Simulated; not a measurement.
LiTaO$_{3}$ (R3c): measured values beside static-lattice DFT from the program (plane waves, PAW), each functional on its own relaxed cell.

Basis and source of the measured values:
- gap: experimental column, as cited; temperature not stated; as given in arXiv:1204.4024
- ΔH_f: room temperature; 298 K; as given in Amanda Wang, Ryan Kingsbury, Matthew McDermott et al., Scientific Reports (2021), doi:10.1038/s41598-021-94550-5

| quantity | measured | PBEsol |
|---|---|---|
| gap (eV) | 3.93 | (withheld) |
| ΔH_f (eV/atom) | -2.94 | (withheld) |

Some entries are withheld; supply them.


- gap (eV), PBEsol: 3.79
- ΔH_f (eV/atom), PBEsol: -2.72

Where the basis is not the static lattice, differences also hold thermal and zero-point effects, which the calculations leave out.

The cell was relaxed under the symmetry of its start. Rows with no word on spin ran without spin polarisation. Spin–orbit coupling is left out wherever it is not named.

Potentials: the later of the program's two PAW sets.

The program is a plane-wave DFT code.

Formation energies count from the lowest solids of the elements computed at the same level, not from gases.
